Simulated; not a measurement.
Relaxed-ion elastic tensor of Tl (hcp (Mg type), P6_3/mmc) in GPa (Voigt order), PBE in a plane-wave PAW code; density 10.78 g/cm³, 31.49 Å³ per atom.

```
28.2  23.5  22.7   0.0   0.0   0.0
23.5  28.2  22.7   0.0   0.0   0.0
22.7  22.7  43.9   0.0   0.0   0.0
 0.0   0.0   0.0   8.0   0.0   0.0
 0.0   0.0   0.0   0.0   8.0   0.0
 0.0   0.0   0.0   0.0   0.0   2.3
```

Is the crystal mechanically stable?

Yes: the smallest eigenvalue of C is 2.3 GPa.

Work out the Voigt, Reuss and Hill averages.

K_V = 26.4, K_R = 25.4, K_H = 25.9; G_V = 5.8, G_R = 4.1, G_H = 4.9 GPa.

Give Young's modulus, Poisson's ratio, Pugh's ratio and the universal anisotropy index.

E = 9KG/(3K + G) = 13.8 GPa; ν = 0.41; K/G = 5.29 (ductile by the Pugh limit of 1.75); A_U = 5G_V/G_R + K_V/K_R − 6 = 2.12.

Estimate the sound speeds and the Debye temperature.

v_l = √((K + 4G/3)/ρ) = 1740 m/s, v_t = √(G/ρ) = 675 m/s, mean 765 m/s; Θ = (h/k)(3n/4πV)^(1/3) v_m = 72.1 K.

How much does each axis shrink under pressure?

Linear compressibilities β_i = Σ_j S_ij (j = 1 to 3): x 17, y 17, z 5.1 per TPa.

The PBE relaxation kept the symmetry of its start. The volume lies 12 % above the measured one (static lattice; 0 K; as given in K. Lejaeghere, V. Van Speybroeck, G. Van Oost et al., Critical reviews in solid state and materials sciences (2013), arXiv:1204.2733). As this level gives no gap, shear constants depend on the k-mesh and smearing (Fermi–Dirac, 0.1 eV here). Spin–orbit coupling is left out wherever it is not named.

Potentials: the later of the program's two PAW sets.
